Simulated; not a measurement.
Question: PbO$_{2}$ (rutile, P4_2/mnm) is relaxed with PBEsol in a plane-wave PAW code. What lattice parameters of the conventional cell result?

Answer: a = 4.998 Å, c = 3.411 Å.

Question: Give the free coordinates with the occupied sites.

Answer: In one choice of origin and axes:

```
atom  site  symmetry       x       y       z
----  ----  --------  ------  ------  ------
Pb      2a      m.mm  0.0000  0.0000  0.0000
O       4f      m.2m  0.3076  0.3076  0.0000
```

Question: Is it a metal or does it have a gap at this level?

Answer: No gap at this level.

Measured, for comparison: a (Å) 4.958 [room temperature; as given in Zenji Hiroi, Progress in Solid State Chemistry (2015), arXiv:1503.02262] against 4.998; c (Å) 3.388 [room temperature; as given in Zenji Hiroi, Progress in Solid State Chemistry (2015), arXiv:1503.02262] against 3.411. The calculation is for a static lattice.

The PBEsol relaxation kept the symmetry of its start; of distortions, only those at the zone centre were tested. A small band overlap can be real or an error of a semilocal functional. Scalar-relativistic: spin–orbit coupling is off unless named, which matters more the heavier the elements.

Potentials: the later of the program's two PAW sets.
